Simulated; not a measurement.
GaAs (zinc blende, F-43m), plane-wave PAW PBE, all energies at zero smearing, with the estimated change up to a 700 eV cutoff added, with one set of potentials and settings (totals compare only within such a set). Cell of 2 atoms (1 As, 1 Ga): -8639.858 eV.

```tsv
element	reference phase	E (eV/atom)
As	R-3m, 2 atoms in the cell	-4856.1377
Ga	Cmce, 4 atoms in the cell	-3783.0209
```

Formation energy per atom, worked out: (-8639.858 − 1×(-4856.1377) − 1×(-3783.0209))/2 = -0.350 eV/atom (-34 kJ per mol of atoms), at 0 K, without zero-point energy or fitted corrections.

Measured, for comparison: ΔH_f (eV/atom) -0.37 [room temperature; 298 K; as given in Yubo Zhang, Daniil A. Kitchaev, Julia Yang et al., npj Computational Materials (2018), doi:10.1038/s41524-018-0065-z] against -0.35. The calculation is for a static lattice.

The cell was relaxed with PBE under the symmetry of its start. The references are the lowest solids computed at this level, not always the standard phases.

Potentials: the later of the program's two PAW sets.
